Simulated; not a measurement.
**The cluster Si₂H₄: trial inputs and their diagnosis**

2 inputs were typed for the cluster Si₂H₄. Each is run as it stands; the log then has to tell whether the result can be used.

Program: an electronic-structure code, Gaussian basis. Level of theory: the settings change from run to run. These are calculated values, not measurements.

## Step 1: The relaxed structure

The structure was relaxed beforehand with PBE-D4 in a triple-zeta def2 set.

6 atoms, charge 0, spin multiplicity 1.

Atoms are counted from 1 here; the program's logs count them from 0.

Bond lengths: Si1–Si2 2.174 Å, Si1–H4 1.493 Å, Si1–H6 1.493 Å, Si2–H3 1.493 Å, Si2–H5 1.493 Å. Angles: Si2–Si1–H4 118.7°, Si2–Si1–H6 118.7°, H4–Si1–H6 112.3°, Si1–Si2–H3 118.7°, Si1–Si2–H5 118.7°, H3–Si2–H5 112.3°.

## Step 2: Try 1

in.yaml

```yaml
crystal:
  periodic: [false, false, false]
  atoms:
    - {symbol: Si, position_ang: [0.027956, -0.289582, -1.047271]}
    - {symbol: Si, position_ang: [-0.028242, 0.289499, 1.047102]}
    - {symbol: H, position_ang: [0.722238, -0.536333, 2.039470]}
    - {symbol: H, position_ang: [-0.721647, 0.537072, -2.039637]}
    - {symbol: H, position_ang: [-1.302864, 0.829217, 1.607532]}
    - {symbol: H, position_ang: [1.302549, -0.829864, -1.607196]}
basis:
  gaussian: {orbitals: STO-3G, final_grid: {core_spheres: 1, valence_spheres: 1, degree: 5}}
hamiltonian: {xc: {name: wB97M-V}}
scf: {omitted_lower_state_checks: [starts]}
```

The run is started by

```
$ dft run in.yaml --threads 4 --pin off --events-out ev --progress --plain --max-ram 3916MiB
```

Standard output (excerpt; [...] marks lines left out):

```text
Functional definition: wB97M-V
  name "wB97M-V"
  cite "Mardirossian & Head-Gordon, J. Chem. Phys. 144, 214110 (2016) doi:10.1063/1.4952647"
  cite "Becke, J. Chem. Phys. 107, 8554 (1997) doi:10.1063/1.475007"
  cite "Vydrov & Van Voorhis, J. Chem. Phys. 133, 244103 (2010) doi:10.1063/1.3521275"
  # Of w^i u^j: cxij and so on, Table III.
[...]
  gx(w, u) = 1 - cx + cx01*u + cx10*w
  gss(w, u) = css00 + css04*u^4 + css10*w + css20*w^2 + css43*w^4*u^3
  gos(w, u) = cos00 + cos10*w + (cos20 + cos21*u)*w^2 + (cos60 + cos61*u)*w^6
[...]
      + integral(e_c_pw_mod_opposite_spin*gos(b97_w_opposite, b97_u_opposite)) + vv10(b, c)
[...]
240 factors; integrals over basis functions are off by at most 2.4e-5 eV
124 factors; integrals over basis functions are off by at most 3.0e-6 eV
[...]
mean field -15609.02826721 eV, -573.6212086405 hartree, gradient 1.0e-5 eV, S^2 0.000000; 0 other end points of the search recorded, 0 dependent functions left out
reference -15609.02826960 eV, -573.6212087284 hartree; 16, 16 occupied and 6, 6 virtual orbitals, 240 factors
Total energy: -15609.02826960 eV, -573.6212087284 hartree
Checks for a lower state left out: starts
```

Run time: 1 s. Hardware: 4 threads of Arm Neoverse V1, shared host.

Diagnosis: It ended without an error, which proves nothing about the input. The integration grid is far too coarse. The minimal basis stays a large error of its own. Its energy carries the error of the grid. To mend it, drop final_grid and take the default grid.

## Step 3: Try 2

in.yaml

```yaml
crystal:
  periodic: [true, true, true]
  atoms:
    - {symbol: Si, position_ang: [0.027956, -0.289582, -1.047271]}
    - {symbol: Si, position_ang: [-0.028242, 0.289499, 1.047102]}
    - {symbol: H, position_ang: [0.722238, -0.536333, 2.039470]}
    - {symbol: H, position_ang: [-0.721647, 0.537072, -2.039637]}
    - {symbol: H, position_ang: [-1.302864, 0.829217, 1.607532]}
    - {symbol: H, position_ang: [1.302549, -0.829864, -1.607196]}
basis:
  gaussian: {orbitals: 6-31G, final_grid: {core_spheres: 20, valence_spheres: 16, degree: 47}}
total_charge: 1
magnetization: {spin_polarized: true, initial_magnetization: 1}
hamiltonian: {xc: {name: B3LYP5}}
output: {forces: true}
```

Launched as before.

Standard output:

```text
Error: YAML parse error: error: line 2 column 3: crystal: missing field `lattice` (a structure is typed as `lattice` and `atoms`, a molecule's as `atoms` in Å alone, or read from a run's directory, `checkpoint`)
 --> <input>:2:3
  |
1 | crystal:
2 |   periodic: [true, true, true]
  |   ^ crystal: missing field `lattice` (a structure is typed as `lattice` and `atoms`, a molecule's as `atoms` in Å alone, or read from a run's directory, `checkpoint`)
3 |   atoms:
4 |     - {symbol: Si, position_ang: [0.027956, -0.289582, -1.047271]}
  |
```

Run time: 0.05 s. Hardware: 4 threads of Arm Neoverse V1, shared host.

Diagnosis: The program refused the input. The molecule is marked periodic without a cell. It also asks for charge 1 and multiplicity 2, another species or state than the molecule above. To mend it, set periodic to false, or give a lattice, and set charge and spin to those of the species named.

## Step 4: How the tries ended

```csv
try,level,ended,cause,time
1,wB97M-V/STO-3G,converged,the integration grid is far too coarse,1 s
2,B3LYP5/6-31G,refused,the molecule is marked periodic without a cell,0.05 s
```

**Reading.** 1 converged, 1 refused. A refusal costs next to no computing time. The dangerous case is the input that converges on a wrong geometry, charge, spin, basis or grid: often only a look at the input shows it.
